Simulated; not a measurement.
# H₃S+ (triplet): correlated methods under varied settings at scale of all distances = 1.278

What do other methods and options give for H₃S+ (triplet) at this geometry, and how long do they take?

Method: the settings change from run to run; program: unnamed code, Gaussian basis.

14 further runs of the same task are left out: 2 for a known fault of the program, 9 that didn't finish, 3 set aside as unsound or not needed. Runs told in other sessions of the task aren't counted.

## Step 1: What is computed

The geometry derives from a PBE0/def2-TZVP stationary point (not a proven minimum). All distances are scaled together.

4 atoms, charge 1, spin multiplicity 3.

Atoms are counted from 1 here; the program's logs count them from 0.

No contacts short enough for the rule that draws bonds.

## Step 2: HF (ROHF)/cc-pVDZ

in.yaml

```yaml
crystal:
  periodic: [false, false, false]
  atoms:
    - {symbol: S, position_ang: [0.000000, -0.049975, 0.000000]}
    - {symbol: H, position_ang: [0.000000, 1.684885, 0.000000]}
    - {symbol: H, position_ang: [0.000000, -0.047533, 1.942722]}
    - {symbol: H, position_ang: [0.000000, -0.047533, -1.942722]}
basis:
  gaussian: {orbitals: cc-pVDZ}
total_charge: 1
magnetization: {spin_polarized: false, initial_magnetization: 2}
hamiltonian: {xc: hf}
accuracy: high
output: {orbitals: {seedname: orbitals}}
```

Started as:

```bash
$ dft run in.yaml --threads 1 --pin off --events-out ev --progress --plain --max-ram 2393MiB
```

Standard output:

```text
Functional definition: HF
  name "HF"
  cite "Fock, Z. Phys. 61, 126 (1930) doi:10.1007/BF01340294"
  parent pbe
  exchange = exact_x
  correlation = 0
660 factors; integrals over basis functions are off by at most 4.2e-9 eV
mean field evaluation 1: about -10849.0600 eV, gradient 1.0e1 eV
mean field evaluation 2: about -10849.0738 eV, gradient 1.0e1 eV
mean field evaluation 4: about -10849.6021 eV, gradient 8.5e-1 eV
mean field evaluation 8: about -10849.6064 eV, gradient 3.6e-4 eV
mean field evaluation 16: about -10849.6064 eV, gradient 6.2e-6 eV
mean field evaluation 32: about -10849.7286 eV, gradient 1.0e-2 eV
mean field -10849.72863008 eV, -398.7201729451 hartree, gradient 2.9e-8 eV, S^2 2.000000; 2 other end points of the search recorded, 0 dependent functions left out
reference -10849.72863008 eV, -398.7201729451 hartree; 10, 8 occupied and 23, 25 virtual orbitals, 660 factors
Total energy: -10849.72863008 eV, -398.7201729451 hartree
```

It took 0.36 s on 1 thread of AMD EPYC 7B13, shared host.

## Step 3: BCCD on ROHF/def2-mTZVP

in.yaml, as its differences from that of step 2:

```diff
@@ -8,7 +8,7 @@
 basis:
-  gaussian: {orbitals: cc-pVDZ}
+  gaussian: {orbitals: def2-mTZVP}
 total_charge: 1
 magnetization: {spin_polarized: false, initial_magnetization: 2}
-hamiltonian: {xc: hf}
+correlation: {method: bccd, electrons: outside_noble_gas}
 accuracy: high
-output: {orbitals: {seedname: orbitals}}
+scf: {lower_state_search: off}
```

Same command.

Standard output, cut to the lines that bear on the results:

```text
Functional definition: HF
  name "HF"
  cite "Fock, Z. Phys. 61, 126 (1930) doi:10.1007/BF01340294"
  parent pbe
[...]
558 factors; integrals over basis functions are off by at most 4.0e-9 eV
[...]
mean field -10849.40996964 eV, -398.7084623899 hartree, gradient 2.2e-8 eV, S^2 2.000000; 0 other end points of the search recorded, 0 dependent functions left out
5 core orbitals not correlated: weight in the atoms' cores, before any rotation towards them, 1.000 or more for the frozen orbitals, at most 0.000 for the correlated occupied ones
reference -10849.40996964 eV, -398.7084623899 hartree; 5, 3 occupied and 21, 23 virtual orbitals, 558 factors
second order -3.75414654 eV of doubles, -0.31821767 eV of singles
cycle   1  -4.65239615 eV  change   -8.0e-1 eV  update   8.7e-2
[...]
cycle  27  -5.10156730 eV  change   9.3e-11 eV  update  7.3e-10
WARN: these amplitudes may be one of several solutions (largest doubles amplitude 0.19, level shift 1.54 eV)
Total energy: -10854.51153694 eV, -398.8959415304 hartree
Checks for a lower state left out: stability, starts, cluster_reference, orbital_swaps, neighbouring_geometries, increment
```

Wall time 0.78 s (1 thread of AMD EPYC 7B13, shared host).

From the report: correlation -5.1016 eV; largest double amplitude 0.19. The report flags that the cluster equations may have other roots.

## Step 4: CCSDT on UHF/6-31G

in.yaml

```yaml
crystal:
  periodic: [false, false, false]
  atoms:
    - {symbol: S, position_ang: [0.000000, -0.049975, 0.000000]}
    - {symbol: H, position_ang: [0.000000, 1.684885, 0.000000]}
    - {symbol: H, position_ang: [0.000000, -0.047533, 1.942722]}
    - {symbol: H, position_ang: [0.000000, -0.047533, -1.942722]}
basis:
  gaussian: {orbitals: 6-31G}
total_charge: 1
magnetization: {spin_polarized: true, initial_magnetization: 2}
hamiltonian: {pseudopotentials: {relativity: none}}
correlation: {method: ccsdt, electrons: all, diis_vectors: 2}
```

Launched as before.

Standard output, cut to the lines that bear on the results:

```text
Functional definition: HF
  name "HF"
  cite "Fock, Z. Phys. 61, 126 (1930) doi:10.1007/BF01340294"
  parent pbe
[...]
389 factors; integrals over basis functions are off by at most 1.0e-7 eV
[...]
mean field -10848.72313811 eV, -398.6832217970 hartree, gradient 1.8e-6 eV, S^2 2.266521; 4 other end points of the search recorded, 0 dependent functions left out
determinant -10848.72313811 eV, -398.6832217970 hartree, with singles and doubles -10851.17141877 eV, -398.7731944515 hartree
determinant -10846.37502901 eV, -398.5969303792 hartree, with singles and doubles -10848.30875600 eV, -398.6679935353 hartree
determinant -10846.12389156 eV, -398.5877012481 hartree, with singles and doubles -10847.98469836 eV, -398.6560846364 hartree
reference -10848.72313811 eV, -398.6832217970 hartree; 10, 8 occupied and 9, 11 virtual orbitals, 389 factors
second order -1.44738849 eV of doubles, -0.00000000 eV of singles
cycle   1  -1.78662648 eV  change   -3.4e-1 eV  update   8.2e-2
[...]
cycle  23  -2.49773360 eV  change   -8.3e-7 eV  update   1.0e-6
Total energy: -10851.22087171 eV, -398.7750118137 hartree
```

Run time: 3.2 s. Hardware: 1 thread of AMD EPYC 7B13, shared host.

From the report: ⟨S²⟩ of the determinant 2.267 (pure triplet: 2.00); correlation -2.4977 eV; T1 0.035; largest double amplitude 0.25.

## Step 5: NEVPT2(6,7)/6-31++G**

in.yaml

```yaml
crystal:
  periodic: [false, false, false]
  atoms:
    - {symbol: S, position_ang: [0.000000, -0.049975, 0.000000]}
    - {symbol: H, position_ang: [0.000000, 1.684885, 0.000000]}
    - {symbol: H, position_ang: [0.000000, -0.047533, 1.942722]}
    - {symbol: H, position_ang: [0.000000, -0.047533, -1.942722]}
basis:
  gaussian: {orbitals: "6-31++G**"}
total_charge: 1
magnetization: {spin_polarized: false, initial_magnetization: 2}
correlation: {method: sc_nevpt2, electrons: outside_noble_gas, active_space: {window: {electrons: 6, orbitals: 7}}}
```

Launched as before.

Standard output:

```text
Functional definition: HF
  name "HF"
  cite "Fock, Z. Phys. 61, 126 (1930) doi:10.1007/BF01340294"
  parent pbe
  exchange = exact_x
  correlation = 0
360 factors; integrals over basis functions are off by at most 1.4e-3 eV
mean field evaluation 1: about -10848.1419 eV, gradient 1.1e1 eV
mean field evaluation 2: about -10848.1624 eV, gradient 1.1e1 eV
mean field evaluation 4: about -10848.8147 eV, gradient 8.6e-1 eV
mean field evaluation 8: about -10848.8196 eV, gradient 1.2e-1 eV
mean field evaluation 16: about -10848.9193 eV, gradient 8.9e-1 eV
mean field evaluation 32: about -10848.8197 eV, gradient 1.5e-5 eV
mean field -10848.94023478 eV, -398.6911999523 hartree, gradient 1.5e-6 eV, S^2 2.000000; 2 other end points of the search recorded, 0 dependent functions left out
reference -10848.81969614 eV, -398.6867702389 hartree; 10, 8 occupied and 31, 33 virtual orbitals, 360 factors
state -10851.27658317 eV, -398.7770591722 hartree
state -10851.27658317 eV, -398.7770591722 hartree; corrected -10853.56080632 eV, -398.8610028244 hartree
Total energy: -10853.56080632 eV, -398.8610028244 hartree
```

Wall time 1.8 s (1 thread of AMD EPYC 7B13, shared host).

From the report: 304 determinants; active occupations 1.92, 1.87, 1.00, 1.00, 0.13, 0.07, 0.00.

## Step 6: NEVPT2(10,8)/STO-3G

in.yaml, as its differences from that of step 5:

```diff
@@ -8,5 +8,7 @@
 basis:
-  gaussian: {orbitals: "6-31++G**"}
+  gaussian: {orbitals: STO-3G}
 total_charge: 1
 magnetization: {spin_polarized: false, initial_magnetization: 2}
-correlation: {method: sc_nevpt2, electrons: outside_noble_gas, active_space: {window: {electrons: 6, orbitals: 7}}}
+correlation: {method: sc_nevpt2, electrons: all, active_space: {window: {electrons: 10, orbitals: 8}, states: [{multiplicity: 3, weights: [0.5, 1, 1]}], root: 2}}
+scf: {lower_state_search: full}
+output: {forces: true}
```

The command is unchanged.

Standard output, cut to the lines that bear on the results:

```text
Functional definition: HF
  name "HF"
  cite "Fock, Z. Phys. 61, 126 (1930) doi:10.1007/BF01340294"
  parent pbe
[...]
179 factors; integrals over basis functions are off by at most 4.5e-8 eV
[...]
mean field -10730.95433813 eV, -394.3552982241 hartree, gradient 1.5e-6 eV, S^2 2.000000; 8 other end points of the search recorded, 0 dependent functions left out
reference -10730.65721874 eV, -394.3443792880 hartree; 10, 8 occupied and 2, 4 virtual orbitals, 179 factors
state -10734.19509593 eV, -394.4743938768 hartree
state -10731.59386705 eV, -394.3788004786 hartree
state -10730.93135513 eV, -394.3544536146 hartree
state -10734.19509593 eV, -394.4743938768 hartree; corrected -10734.20762605 eV, -394.4748543501 hartree
state -10731.59386705 eV, -394.3788004786 hartree; corrected -10731.60533568 eV, -394.3792219430 hartree
state -10730.93135513 eV, -394.3544536146 hartree; corrected -10730.93977561 eV, -394.3547630616 hartree
WARN: 1 active orbitals are nearly empty or full. The corrections depend on them more than the energy does, and are more stable in an active space without them
[...]
Total energy: -10730.93977561 eV, -394.3547630616 hartree
Atom 0 at     0.000000    -0.049975     0.000000 Å, force     0.000000     4.489576    -0.000000 eV/Å
Atom 1 at     0.000000     1.684885     0.000000 Å, force     0.000000    -4.347461     0.000000 eV/Å
Atom 2 at     0.000000    -0.047533     1.942722 Å, force    -0.000000    -0.071057     0.050116 eV/Å
Atom 3 at     0.000000    -0.047533    -1.942722 Å, force    -0.000000    -0.071057    -0.050116 eV/Å
Dipole moment:    -0.000000     0.228431     0.000000 e Å
```

Run time: 7.5 s. Hardware: 1 thread of AMD EPYC 7B13, shared host.

From the report: 744 determinants; active occupations (of the averaged states) 2.00, 1.99, 1.89, 1.39, 1.34, 0.93, 0.36, 0.11. The report marks this result as in doubt.

## Step 7: BCCD(T)/cc-pVDZ

in.yaml

```yaml
crystal:
  periodic: [false, false, false]
  atoms:
    - {symbol: S, position_ang: [0.000000, -0.049975, 0.000000]}
    - {symbol: H, position_ang: [0.000000, 1.684885, 0.000000]}
    - {symbol: H, position_ang: [0.000000, -0.047533, 1.942722]}
    - {symbol: H, position_ang: [0.000000, -0.047533, -1.942722]}
basis:
  gaussian: {orbitals: cc-pVDZ}
total_charge: 1
magnetization: {spin_polarized: true, initial_magnetization: 2}
hamiltonian: {xc: {name: r2SCAN}}
correlation: {method: bccd_t, electrons: outside_noble_gas}
```

Launched as before.

Standard output, cut to the lines that bear on the results:

```text
Functional definition: r2SCAN
  name "r2SCAN"
  cite "Furness, Kaplan, Ning, Perdew & Sun, J. Phys. Chem. Lett. 11, 8208 (2020) doi:10.1021/acs.jpclett.0c02405"
  cite "Furness, Kaplan, Ning, Perdew & Sun, J. Phys. Chem. Lett. 11, 9248 (2020) doi:10.1021/acs.jpclett.0c03077"
  parent r2scan
[...]
328 factors; integrals over basis functions are off by at most 1.8e-3 eV
[...]
mean field -10868.65500126 eV, -399.4157042575 hartree, gradient 1.2e-6 eV, S^2 2.054795; 0 other end points of the search recorded, 0 dependent functions left out
5 core orbitals not correlated: weight in the atoms' cores, before any rotation towards them, 1.000 or more for the frozen orbitals, at most 0.000 for the correlated occupied ones
reference -10850.05387713 eV, -398.7321255538 hartree; 5, 3 occupied and 23, 25 virtual orbitals, 328 factors
second order -3.72636273 eV of doubles, -0.21762910 eV of singles
cycle   1  -4.36041167 eV  change   -4.1e-1 eV  update   6.7e-2
[...]
cycle  13  -4.73093944 eV  change    6.2e-6 eV  update   4.7e-6
perturbative correction -0.16481340 eV, -0.0060567809 hartree
Total energy: -10854.94962997 eV, -398.9120411524 hartree
```

Wall time 1.9 s (1 thread of AMD EPYC 7B13, shared host).

From the report: ⟨S²⟩ of the determinant 2.055 (pure triplet: 2.00); correlation -4.8958 eV; largest double amplitude 0.19.

## Step 8: CCSD(T) on UHF/def2-TZVP

in.yaml, as its differences from that of step 7:

```diff
@@ -8,6 +8,7 @@
 basis:
-  gaussian: {orbitals: cc-pVDZ}
+  gaussian: {orbitals: def2-TZVP}
 total_charge: 1
 magnetization: {spin_polarized: true, initial_magnetization: 2}
-hamiltonian: {xc: {name: r2SCAN}}
-correlation: {method: bccd_t, electrons: outside_noble_gas}
+correlation: {method: ccsd_t, electrons: outside_noble_gas}
+scf: {lower_state_search: off}
+output: {forces: true}
```

The command is unchanged.

Standard output, cut to the lines that bear on the results:

```text
Functional definition: HF
  name "HF"
  cite "Fock, Z. Phys. 61, 126 (1930) doi:10.1007/BF01340294"
  parent pbe
[...]
376 factors; integrals over basis functions are off by at most 4.8e-4 eV
[...]
mean field -10850.83213047 eV, -398.7607258367 hartree, gradient 2.3e-6 eV, S^2 2.275297; 0 other end points of the search recorded, 0 dependent functions left out
5 core orbitals not correlated: weight in the atoms' cores, before any rotation towards them, 1.000 or more for the frozen orbitals, at most 0.000 for the correlated occupied ones
reference -10850.83213047 eV, -398.7607258367 hartree; 5, 3 occupied and 45, 47 virtual orbitals, 376 factors
second order -3.92419938 eV of doubles, -0.00000000 eV of singles
cycle   1  -4.53557515 eV  change   -6.1e-1 eV  update   8.5e-2
[...]
cycle  15  -5.14029341 eV  change    4.5e-8 eV  update   6.2e-7
perturbative correction -0.24331117 eV, -0.0089415205 hartree
[...]
Total energy: -10856.21573505 eV, -398.9585696557 hartree
Atom 0 at     0.000000    -0.049975     0.000000 Å, force     0.000000     3.576760     0.000000 eV/Å
Atom 1 at     0.000000     1.684885     0.000000 Å, force    -0.000000    -3.597941    -0.000000 eV/Å
Atom 2 at     0.000000    -0.047533     1.942722 Å, force     0.000000     0.010590    -1.632229 eV/Å
Atom 3 at     0.000000    -0.047533    -1.942722 Å, force     0.000000     0.010590     1.632229 eV/Å
Dipole moment:    -0.000000     0.299064     0.000000 e Å
Checks for a lower state left out: starts, cluster_reference, orbital_swaps, neighbouring_geometries, increment
```

Wall time 3.3 s (1 thread of AMD EPYC 7B13, shared host).

From the report: ⟨S²⟩ of the determinant 2.275 (pure triplet: 2.00); correlation -5.3836 eV; T1 0.049; largest double amplitude 0.14.

## Step 9: MP2 on UHF/6-31++G**

in.yaml, as its differences from that of step 8:

```diff
@@ -8,7 +8,6 @@
 basis:
-  gaussian: {orbitals: def2-TZVP}
+  gaussian: {orbitals: "6-31++G**"}
 total_charge: 1
 magnetization: {spin_polarized: true, initial_magnetization: 2}
-correlation: {method: ccsd_t, electrons: outside_noble_gas}
-scf: {lower_state_search: off}
+correlation: {method: mp2, electrons: outside_noble_gas}
 output: {forces: true}
```

The command is unchanged.

Standard output, cut to the lines that bear on the results:

```text
Functional definition: HF
  name "HF"
  cite "Fock, Z. Phys. 61, 126 (1930) doi:10.1007/BF01340294"
  parent pbe
[...]
360 factors; integrals over basis functions are off by at most 1.4e-3 eV
[...]
mean field -10849.72462569 eV, -398.7200257868 hartree, gradient 2.6e-6 eV, S^2 2.270553; 2 other end points of the search recorded, 0 dependent functions left out
5 core orbitals not correlated: weight in the atoms' cores, before any rotation towards them, 1.000 or more for the frozen orbitals, at most 0.000 for the correlated occupied ones
reference -10849.72462569 eV, -398.7200257868 hartree; 5, 3 occupied and 31, 33 virtual orbitals, 360 factors
second order -2.97002556 eV of doubles, -0.00000000 eV of singles
[...]
Total energy: -10852.69465125 eV, -398.8291722128 hartree
Atom 0 at     0.000000    -0.049975     0.000000 Å, force    -0.000000     4.561453    -0.000000 eV/Å
Atom 1 at     0.000000     1.684885     0.000000 Å, force     0.000000    -4.548244    -0.000000 eV/Å
Atom 2 at     0.000000    -0.047533     1.942722 Å, force    -0.000000    -0.006604    -1.786049 eV/Å
Atom 3 at     0.000000    -0.047533    -1.942722 Å, force    -0.000000    -0.006604     1.786049 eV/Å
Dipole moment:     0.000000     0.362529     0.000000 e Å
```

Run time: 0.42 s. Hardware: 1 thread of AMD EPYC 7B13, shared host.

From the report: ⟨S²⟩ of the determinant 2.271 (pure triplet: 2.00).

## Step 10: HF (UHF)/6-31G

in.yaml, as its differences from that of step 9:

```diff
@@ -8,6 +8,7 @@
 basis:
-  gaussian: {orbitals: "6-31++G**"}
+  gaussian: {orbitals: 6-31G}
 total_charge: 1
 magnetization: {spin_polarized: true, initial_magnetization: 2}
-correlation: {method: mp2, electrons: outside_noble_gas}
-output: {forces: true}
+hamiltonian: {xc: hf}
+scf: {lower_state_search: off}
+output: {orbitals: {seedname: orbitals}}
```

Same command.

Standard output:

```text
Functional definition: HF
  name "HF"
  cite "Fock, Z. Phys. 61, 126 (1930) doi:10.1007/BF01340294"
  parent pbe
  exchange = exact_x
  correlation = 0
these checks for a lower state are left out or cut short: stability, starts, cluster_reference, orbital_swaps, neighbouring_geometries, increment
236 factors; integrals over basis functions are off by at most 3.8e-4 eV
mean field evaluation 1: about -10847.4406 eV, gradient 7.9e0 eV
mean field evaluation 2: about -10847.4448 eV, gradient 7.9e0 eV
mean field evaluation 4: about -10848.4807 eV, gradient 2.4e0 eV
mean field evaluation 8: about -10848.7233 eV, gradient 5.1e-2 eV
mean field -10848.72294730 eV, -398.6832147847 hartree, gradient 2.2e-6 eV, S^2 2.266498; 0 other end points of the search recorded, 0 dependent functions left out
reference -10848.72294730 eV, -398.6832147847 hartree; 10, 8 occupied and 9, 11 virtual orbitals, 236 factors
Total energy: -10848.72294730 eV, -398.6832147847 hartree
Checks for a lower state left out: stability, starts, cluster_reference, orbital_swaps, neighbouring_geometries, increment
```

Wall time 0.12 s (1 thread of AMD EPYC 7B13, shared host).

From the report: ⟨S²⟩ of the determinant 2.266 (pure triplet: 2.00).

## Step 11: The runs in one table

Where basis and cores are those of an earlier FCI/6-31G run (-10851.1415 eV), and the records show the same count of frozen orbitals and kind of state, the miss against it is given; a blank cell means that this couldn't be shown. † marks a result that the program doubts.

```
                                               level         correlated  functions  energy (eV)  from FCI (meV)    time
                                   HF (ROHF)/cc-pVDZ                            33  -10849.7286                  0.36 s
                           BCCD on ROHF/def2-mTZVP †  outside noble gas         31  -10854.5115                  0.78 s
                                  CCSDT on UHF/6-31G                all         19  -10851.2209                   3.2 s
                               NEVPT2(6,7)/6-31++G**  outside noble gas         41  -10853.5608                   1.8 s
NEVPT2(10,8)/STO-3G (excited root 2 of an average) †                all         12  -10730.9398                   7.5 s
                BCCD(T)/cc-pVDZ (on r2SCAN orbitals)  outside noble gas         33  -10854.9496                   1.9 s
                            CCSD(T) on UHF/def2-TZVP  outside noble gas         55  -10856.2157                   3.3 s
                                MP2 on UHF/6-31++G**  outside noble gas         41  -10852.6947                  0.42 s
                                      HF (UHF)/6-31G                            19  -10848.7229          2418.5  0.12 s
```

## Step 12: Outcome

| quantity | value |
| --- | --- |
| runs | 9 |
| quickest | HF (UHF)/6-31G, 0.12 s |
| slowest | NEVPT2(10,8)/STO-3G (excited root 2 of an average) †, 7.5 s |

**Reading.** Total energies in different bases, with other cores or another treatment of relativity can't be set against each other. NEVPT2(10,8)/STO-3G (excited root 2 of an average) † took 63 times as long as HF (UHF)/6-31G; the jobs differ in more than the method. Hartree-Fock, CASSCF and CASCI lack dynamic correlation by design.
